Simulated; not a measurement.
# NO+ (triplet): one geometry, many settings

What do other methods and options give for NO+ (triplet) at this geometry, and how long do they take?

The runs use an electronic-structure code, Gaussian basis; the settings change from run to run.

7 further runs of the same task are left out: 3 that didn't finish, 4 set aside as unsound or not needed.

**1. What is computed**

The geometry is a PBE0/def2-TZVP stationary point (not a proven minimum) of the parent state, kept for this charge and spin.

2 atoms, charge 1, spin multiplicity 3.

Atoms are counted from 1 here; the program's logs count them from 0.

Bond lengths: N1–O2 1.054 Å.

**2. HF/6-31G**

The input, in.yaml:

```yaml
crystal:
  periodic: [false, false, false]
  atoms:
    - {symbol: N, position_ang: [0.000000, 0.000000, 0.000000]}
    - {symbol: O, position_ang: [0.000000, 0.000000, 1.053700]}
basis:
  gaussian: {orbitals: 6-31G}
total_charge: 1
magnetization: {spin_polarized: false, initial_magnetization: 2}
hamiltonian: {xc: hf}
output: {orbitals: {seedname: orbitals}}
```

On the command line:

```bash
$ dft run in.yaml --threads 1 --pin off --events-out ev --progress --plain --max-ram 2393MiB
```

The log of the run:

```text
Functional definition: HF
  name "HF"
  cite "Fock, Z. Phys. 61, 126 (1930) doi:10.1007/BF01340294"
  parent pbe
  exchange = exact_x
  correlation = 0
212 factors; integrals over basis functions are off by at most 1.2e-4 eV
mean field evaluation 1: about -3495.6192 eV, gradient 3.2e1 eV
mean field evaluation 2: about -3495.6593 eV, gradient 3.2e1 eV
mean field evaluation 4: about -3497.8697 eV, gradient 5.8e0 eV
mean field evaluation 8: about -3498.2265 eV, gradient 3.4e-1 eV
mean field evaluation 16: about -3443.7581 eV, gradient 8.1e1 eV
mean field evaluation 32: about -3497.9235 eV, gradient 3.8e-1 eV
mean field evaluation 64: about -3493.2551 eV, gradient 4.4e1 eV
mean field -3498.22826555 eV, -128.5575175747 hartree, gradient 2.5e-5 eV, S^2 2.000000; 1 other end points of the search recorded, 0 dependent functions left out
reference -3498.22826555 eV, -128.5575175747 hartree; 8, 6 occupied and 10, 12 virtual orbitals, 212 factors
Total energy: -3498.22826555 eV, -128.5575175747 hartree
```

Wall time 0.12 s (1 thread of Arm Neoverse V1, shared host).

**3. CASSCF(10,6)/def2-mTZVP**

The input, in.yaml:

```yaml
crystal:
  periodic: [false, false, false]
  atoms:
    - {symbol: N, position_ang: [0.000000, 0.000000, 0.000000]}
    - {symbol: O, position_ang: [0.000000, 0.000000, 1.053700]}
basis:
  gaussian: {orbitals: def2-mTZVP, fitting: {mean_field: def2-universal-jkfit}}
total_charge: 1
magnetization: {spin_polarized: false, initial_magnetization: 2}
correlation: {active_space: {window: {electrons: 10, orbitals: 6}, states: [{multiplicity: 3, weights: [1, 1, 0.5]}], root: 0}}
output: {forces: true}
```

Same command.

The log of the run, shortened:

```text
Functional definition: HF
  name "HF"
  cite "Fock, Z. Phys. 61, 126 (1930) doi:10.1007/BF01340294"
  parent pbe
[...]
154 factors; integrals over basis functions are off by at most 8.8e-1 eV
[...]
mean field -3501.86335706 eV, -128.6911047236 hartree, gradient 2.0e-6 eV, S^2 2.000000; 7 other end points of the search recorded, 0 dependent functions left out
reference -3501.86335706 eV, -128.6911047236 hartree; 8, 6 occupied and 35, 37 virtual orbitals, 154 factors
state -3501.57775305 eV, -128.6806089701 hartree
state -3501.34818597 eV, -128.6721725354 hartree
state -3500.46494927 eV, -128.6397141852 hartree
[...]
Total energy: -3501.57775305 eV, -128.6806089701 hartree
Atom 0 at     0.000000     0.000000     0.000000 Å, force    -0.000000     0.000000   -27.887674 eV/Å
Atom 1 at     0.000000     0.000000     1.053700 Å, force     0.000000    -0.000000    27.887674 eV/Å
Dipole moment:     0.000000     0.000000     0.061309 e Å
```

It took 0.54 s on 1 thread of Arm Neoverse V1, shared host.

From the report: 36 determinants; active occupations (of the averaged states) 2.00, 1.99, 1.80, 1.61, 1.58, 1.02.

**4. NEVPT2(2,4)/def2-SVP**

The input, in.yaml:

```yaml
crystal:
  periodic: [false, false, false]
  atoms:
    - {symbol: N, position_ang: [0.000000, 0.000000, 0.000000]}
    - {symbol: O, position_ang: [0.000000, 0.000000, 1.053700]}
basis:
  gaussian: {orbitals: def2-SVP}
total_charge: 1
magnetization: {spin_polarized: false, initial_magnetization: 2}
correlation: {method: sc_nevpt2, electrons: outside_noble_gas, active_space: {window: {electrons: 2, orbitals: 4}}}
output: {forces: true}
```

Launched as before.

The log of the run, shortened:

```text
Functional definition: HF
  name "HF"
  cite "Fock, Z. Phys. 61, 126 (1930) doi:10.1007/BF01340294"
  parent pbe
[...]
270 factors; integrals over basis functions are off by at most 1.1e-3 eV
[...]
mean field -3497.81866381 eV, -128.5424649885 hartree, gradient 2.5e-6 eV, S^2 2.000000; 7 other end points of the search recorded, 0 dependent functions left out
reference -3497.81866381 eV, -128.5424649885 hartree; 8, 6 occupied and 20, 22 virtual orbitals, 270 factors
state -3497.88606122 eV, -128.5449417976 hartree
state -3497.88606122 eV, -128.5449417976 hartree; corrected -3505.61188938 eV, -128.8288607458 hartree
state -3497.50628044 eV, -128.5309851111 hartree
state -3497.50628044 eV, -128.5309851111 hartree; corrected -3503.95240310 eV, -128.7678757496 hartree
state -3497.88606122 eV, -128.5449417976 hartree; corrected -3505.61188938 eV, -128.8288607458 hartree
[...]
Total energy: -3505.61188938 eV, -128.8288607458 hartree
Atom 0 at     0.000000     0.000000     0.000000 Å, force    -0.000000     0.000000   -15.856560 eV/Å
Atom 1 at     0.000000     0.000000     1.053700 Å, force     0.000000     0.000000    15.856560 eV/Å
Dipole moment:    -0.000000    -0.000000    -0.362464 e Å
```

It took 1.6 s on 1 thread of Arm Neoverse V1, shared host.

From the report: 8 determinants; active occupations 1.00, 1.00, 0.00, 0.00.

**5. BCCD(T) on UHF/6-31G**

The input, in.yaml:

```yaml
crystal:
  periodic: [false, false, false]
  atoms:
    - {symbol: N, position_ang: [0.000000, 0.000000, 0.000000]}
    - {symbol: O, position_ang: [0.000000, 0.000000, 1.053700]}
basis:
  gaussian: {orbitals: 6-31G, fitting: {mean_field: def2-universal-jkfit}}
total_charge: 1
magnetization: {spin_polarized: true, initial_magnetization: 2}
correlation: {method: bccd_t, electrons: all}
```

Same command.

The log of the run, shortened:

```text
Functional definition: HF
  name "HF"
  cite "Fock, Z. Phys. 61, 126 (1930) doi:10.1007/BF01340294"
  parent pbe
[...]
154 factors; integrals over basis functions are off by at most 3.5e-3 eV
[...]
mean field -3498.77964628 eV, -128.5777804429 hartree, gradient 3.1e-6 eV, S^2 2.264305; 9 other end points of the search recorded, 0 dependent functions left out
determinant -3498.77964628 eV, -128.5777804429 hartree, with singles and doubles -3504.14385425 eV, -128.7749114496 hartree
determinant -3497.99262730 eV, -128.5488580289 hartree, with singles and doubles -3502.52934703 eV, -128.7155794037 hartree
determinant -3496.92874931 eV, -128.5097612337 hartree, with singles and doubles -3501.27609855 eV, -128.6695233716 hartree
reference -3498.77964628 eV, -128.5777804429 hartree; 8, 6 occupied and 10, 12 virtual orbitals, 154 factors
second order -4.52155384 eV of doubles, -0.00000000 eV of singles
cycle   1  -5.30002608 eV  change    6.4e-2 eV  update   3.6e-2
[...]
cycle  13  -5.30679457 eV  change    9.0e-6 eV  update   4.5e-6
perturbative correction -0.19566001 eV, -0.0071903728 hartree
Total energy: -3504.28210087 eV, -128.7799919191 hartree
```

Wall time 0.87 s (1 thread of Arm Neoverse V1, shared host).

From the report: ⟨S²⟩ of the determinant 2.264 (pure triplet: 2.00); correlation -5.5025 eV; largest double amplitude 0.13.

**6. MRCISD+Q(relaxed)(2,9)/6-31G**

Changes to in.yaml since step 5:

```diff
@@ -8,3 +8,4 @@
 total_charge: 1
-magnetization: {spin_polarized: true, initial_magnetization: 2}
-correlation: {method: bccd_t, electrons: all}
+magnetization: {spin_polarized: false, initial_magnetization: 2}
+correlation: {method: fic_mrcisd_q_relaxed, electrons: valence, active_space: {window: {electrons: 2, orbitals: 9}}}
+scf: {lower_state_search: off}
```

Same command.

The log of the run, shortened:

```text
Functional definition: HF
  name "HF"
  cite "Fock, Z. Phys. 61, 126 (1930) doi:10.1007/BF01340294"
  parent pbe
[...]
154 factors; integrals over basis functions are off by at most 3.5e-3 eV
[...]
mean field -3498.22650744 eV, -128.5574529654 hartree, gradient 7.6e-7 eV, S^2 2.000000; 0 other end points of the search recorded, 0 dependent functions left out
reference -3498.22650744 eV, -128.5574529654 hartree; 8, 6 occupied and 10, 12 virtual orbitals, 154 factors
state -3498.27440176 eV, -128.5592130492 hartree
contracted CI cycle   1: correlation 0.00000000 eV, 0.0000000000 hartree, residual 2.18e1 eV
contracted CI cycle   2: correlation -5.01705340 eV, -0.1843733117 hartree, residual 4.59e0 eV
contracted CI cycle   3: correlation -5.37677413 eV, -0.1975928047 hartree, residual 1.84e0 eV
contracted CI cycle   4: correlation -5.43593455 eV, -0.1997669102 hartree, residual 7.36e-1 eV
[...]
contracted CI cycle   7: correlation -5.44785395 eV, -0.2002049400 hartree, residual 8.11e-2 eV
contracted CI cycle   8: correlation -5.44796145 eV, -0.2002088906 hartree, residual 3.66e-2 eV
contracted CI cycle   9: correlation -5.44798444 eV, -0.2002097353 hartree, residual 1.63e-2 eV
contracted CI cycle  10: correlation -5.44798879 eV, -0.2002098953 hartree, residual 6.17e-3 eV
contracted CI cycle  11: correlation -5.44798939 eV, -0.2002099174 hartree, residual 2.15e-3 eV
contracted CI cycle  12: correlation -5.44798947 eV, -0.2002099203 hartree, residual 7.83e-4 eV
contracted CI cycle  13: correlation -5.44798948 eV, -0.2002099207 hartree, residual 2.82e-4 eV
state -3498.27440176 eV, -128.5592130492 hartree; corrected -3504.23924417 eV, -128.7784169644 hartree
WARN: 3 active orbitals are nearly empty or full. The corrections depend on them more than the energy does, and are more stable in an active space without them
Total energy: -3504.23924417 eV, -128.7784169644 hartree
Checks for a lower state left out: stability, starts, cluster_reference, orbital_swaps, neighbouring_geometries, increment
```

It took 2.5 s on 1 thread of Arm Neoverse V1, shared host; peak memory 0.31 GiB.

From the report: 24 determinants; active occupations 1.00, 1.00, 0.00, 0.00, 0.00, 0.00, 0.00, 0.00, 0.00. The report marks this result as in doubt.

**7. CCSDT(Q)/6-31G**

The input, in.yaml:

```yaml
crystal:
  periodic: [false, false, false]
  atoms:
    - {symbol: N, position_ang: [0.000000, 0.000000, 0.000000]}
    - {symbol: O, position_ang: [0.000000, 0.000000, 1.053700]}
basis:
  gaussian: {orbitals: 6-31G, fitting: {mean_field: def2-universal-jkfit}}
total_charge: 1
magnetization: {spin_polarized: true, initial_magnetization: 2}
hamiltonian: {xc: {name: PBE0}}
correlation: {method: ccsdt_q, electrons: outside_noble_gas}
accuracy: high
output: {forces: true}
```

Same command.

The log of the run, shortened:

```text
Functional definition: PBE0
  name "PBE0"
  cite "Adamo & Barone, J. Chem. Phys. 110, 6158 (1999) doi:10.1063/1.478522"
  cite "Perdew, Burke & Ernzerhof, Phys. Rev. Lett. 77, 3865 (1996) doi:10.1103/PhysRevLett.77.3865"
  parent pbe
[...]
154 factors; integrals over basis functions are off by at most 3.5e-3 eV
[...]
mean field -3511.51904634 eV, -129.0459447600 hartree, gradient 5.5e-8 eV, S^2 2.013635; 3 other end points of the search recorded, 0 dependent functions left out
2 core orbitals not correlated: weight in the atoms' cores, before any rotation towards them, 1.000 or more for the frozen orbitals, at most 0.000 for the correlated occupied ones
reference -3498.07915853 eV, -128.5520379927 hartree; 6, 4 occupied and 10, 12 virtual orbitals, 154 factors
second order -6.09651170 eV of doubles, -0.25466813 eV of singles
cycle   1  -5.49459130 eV  change    8.4e-1 eV  update   1.1e-1
[...]
cycle  28  -6.14999479 eV  change   6.7e-10 eV  update  7.0e-10
perturbative correction -0.04800947 eV, -0.0017643157 hartree
[...]
Total energy: -3504.27716279 eV, -128.7798104482 hartree
Atom 0 at     0.000000     0.000000     0.000000 Å, force     0.000000    -0.000000   -22.438804 eV/Å
Atom 1 at     0.000000     0.000000     1.053700 Å, force     0.000000     0.000000    22.438804 eV/Å
Dipole moment:    -0.000000     0.000000    -0.383656 e Å
```

Run time: 15 s. Hardware: 1 thread of Arm Neoverse V1, shared host.

From the report: ⟨S²⟩ of the determinant 2.014 (pure triplet: 2.00); correlation -6.1980 eV; T1 0.013; largest double amplitude 0.13. The orbitals are Kohn-Sham ones, so correlation energy and T1 don't compare with those on Hartree-Fock orbitals.

**8. The runs in one table**

Where basis and cores are those of an earlier FCI/6-31G run (-3504.2944 eV), and the state is the same kind, the miss against it is given. † marks a result that the program doubts.

```
                                              level         correlated  functions  energy (eV)  from FCI (meV)    time
                                           HF/6-31G                            18   -3498.2283          6066.1  0.12 s
CASSCF(10,6)/def2-mTZVP (lowest root of an average)                            43   -3501.5778                  0.54 s
                               NEVPT2(2,4)/def2-SVP  outside noble gas         28   -3505.6119                   1.6 s
                               BCCD(T) on UHF/6-31G                all         18   -3504.2821                  0.87 s
                     MRCISD+Q(relaxed)(2,9)/6-31G †            valence         18   -3504.2392                   2.5 s
                  CCSDT(Q)/6-31G (on PBE0 orbitals)  outside noble gas         18   -3504.2772            17.2    15 s
```

**9. Summary of results**

| quantity | value |
| --- | --- |
| runs | 6 |
| quickest | HF/6-31G, 0.12 s |
| slowest | CCSDT(Q)/6-31G (on PBE0 orbitals), 15 s |

What this shows: Total energies in different bases, with other cores or another treatment of relativity can't be set against each other. CCSDT(Q)/6-31G (on PBE0 orbitals) took 121 times as long as HF/6-31G; the jobs differ in more than the method. Hartree-Fock, CASSCF and CASCI lack dynamic correlation by design. Cores frozen from Kohn-Sham orbitals shift the total energy.
